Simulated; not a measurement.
**BSiHO (triplet): inputs that go wrong at distance O2–Si3 = 1.661 Å**

3 inputs are run for BSiHO (triplet) as typed; the log has to tell whether the result can be used and what must change.

The runs use an electronic-structure code, Gaussian basis; the settings change from run to run.

13 further runs of the same task are left out: 12 that didn't finish, 1 set aside as unsound or not needed.

### 1 What is computed

The geometry derives from a PBE0/def2-TZVP stationary point (not a proven minimum). One bond is set to the value named and the two fragments are kept rigid.

4 atoms, charge 0, spin multiplicity 3.

Atoms are counted from 1 here; the program's logs count them from 0.

Bond lengths: B1–O2 1.301 Å, B1–H4 1.196 Å, O2–Si3 1.661 Å. Angles: O2–B1–H4 128.4°, B1–O2–Si3 176.8°.

Coordinates:

```xyz
4
BHOSi
B     0.00001   -0.28962    0.85666
O    -0.00002   -0.17163   -0.43923
Si    0.00000   -0.11484   -2.09956
H     0.00000    0.57609    1.68213
```

### 2 Input 1

The input, in.yaml:

```yaml
crystal:
  periodic: [false, false, false]
  atoms:
    - {symbol: B, position_ang: [0.000012, -0.289616, 0.856663]}
    - {symbol: O, position_ang: [-0.000018, -0.171632, -0.439229]}
    - {symbol: Si, position_ang: [0.000003, -0.114843, -2.099559]}
    - {symbol: H, position_ang: [0.000004, 0.576091, 1.682126]}
basis:
  gaussian: {orbitals: cc-pVDZ, point_charges: [{charge: -0.50, position_ang: [3.191, -0.303, -0.404]}]}
magnetization: {spin_polarized: false, initial_magnetization: 2}
correlation: {method: sc_nevpt2, electrons: outside_noble_gas}
```

On the command line:

```bash
dft run in.yaml --threads 1 --pin off --events-out ev --progress --plain --max-ram 2393MiB
```

Log:

```text
Error: this correlation method needs an active space: name one as the reference
```

Run time: 0.07 s. Hardware: 1 thread of Intel Xeon at 2.50GHz, shared host.

Diagnosis: The run was refused. This method needs an active space and has none. To mend it, add an active_space block.

### 3 Input 2

The input, in.yaml:

```yaml
crystal:
  periodic: [false, false, false]
  atoms:
    - {symbol: B, position_ang: [0.000012, -0.289616, 0.856663]}
    - {symbol: O, position_ang: [-0.000018, -0.171632, -0.439229]}
    - {symbol: Si, position_ang: [0.000003, -0.114843, -2.099559]}
    - {symbol: H, position_ang: [0.000004, 0.576091, 1.682126]}
basis:
  gaussian: {orbitals: def2-SVP}
magnetization: {spin_polarized: false, initial_magnetization: 2}
correlation: {active_space: {ras: {orbitals: [13, 2, 36], electrons: 48, max_holes: 2, max_particles: 2}, fixed_orbitals: true}}
accuracy: high
output: {forces: true}
```

The command is unchanged.

Log:

```text
Functional definition: HF
  name "HF"
  cite "Fock, Z. Phys. 61, 126 (1930) doi:10.1007/BF01340294"
  parent pbe
  exchange = exact_x
  correlation = 0
965 factors; integrals over basis functions are off by at most 3.7e-9 eV
mean field evaluation 1: about -10578.4332 eV, gradient 2.7e1 eV
mean field evaluation 2: about -10578.4996 eV, gradient 2.8e1 eV
mean field evaluation 4: about -10580.7878 eV, gradient 3.2e0 eV
mean field evaluation 8: about -10580.8622 eV, gradient 2.1e-1 eV
mean field evaluation 16: about -10580.8631 eV, gradient 2.1e-8 eV
mean field evaluation 32: about -10580.6231 eV, gradient 1.6e-1 eV
mean field -10580.86308103 eV, -388.8395462613 hartree, gradient 2.6e-8 eV, S^2 2.000000; 5 other end points of the search recorded, 0 dependent functions left out
reference -10580.86308103 eV, -388.8395462613 hartree; 15, 13 occupied and 36, 38 virtual orbitals, 965 factors
Error: 48 electrons in 51 orbitals form no window around the highest filled level of the reference
```

Run time: 3.9 s. Hardware: 1 thread of Intel Xeon at 2.50GHz, shared host.

Diagnosis: The run stopped with an error. The electron count of the restricted space is wrong. Cure: count the correlated electrons again.

### 4 Input 3

The input, in.yaml:

```yaml
crystal:
  periodic: [false, false, false]
  atoms:
    - {symbol: B, position_ang: [0.000012, -0.289616, 0.856663]}
    - {symbol: O, position_ang: [-0.000018, -0.171632, -0.439229]}
    - {symbol: Si, position_ang: [0.000003, -0.114843, -2.099559]}
    - {symbol: H, position_ang: [0.000004, 0.576091, 1.682126]}
basis:
  gaussian: {orbitals: cc-pVDZ}
magnetization: {spin_polarized: false, initial_magnetization: 2}
hamiltonian: {xc: {name: PBE}}
correlation: {method: ccsd_t, frozen_orbitals: {B: 20}}
accuracy: high
output: {forces: true}
```

The command is unchanged.

Log:

```text
Functional definition: PBE
  name "PBE"
  cite "Perdew, Burke & Ernzerhof, Phys. Rev. Lett. 77, 3865 (1996) doi:10.1103/PhysRevLett.77.3865"
  parent pbe
  parameter kappa = 0.804
  parameter beta = 0.06672455060314922
  exchange = pbe_x(kappa = kappa, mu = beta*pi^2/3)
  correlation = pbe_c(beta = beta)
Error: "frozen_orbitals" has no count for O
```

Run time: 0.13 s. Hardware: 1 thread of Intel Xeon at 2.50GHz, shared host.

**Diagnosis.** The run was refused. The frozen-orbital counts are incomplete or too large. Fix: leave frozen_orbitals out, or give each element a count that its core has.

### 5 Summary

```tsv
input	level	ended	cause	time
1	'sc_nevpt2'/cc-pVDZ	refused	this method needs an active space and has none	0.07 s
2	CISD/def2-SVP	stopped by an error	the electron count of the restricted space is wrong	3.9 s
3	CCSD(T)/cc-pVDZ	refused	the frozen-orbital counts are incomplete or too large	0.13 s
```

2 refused, 1 stopped by an error.
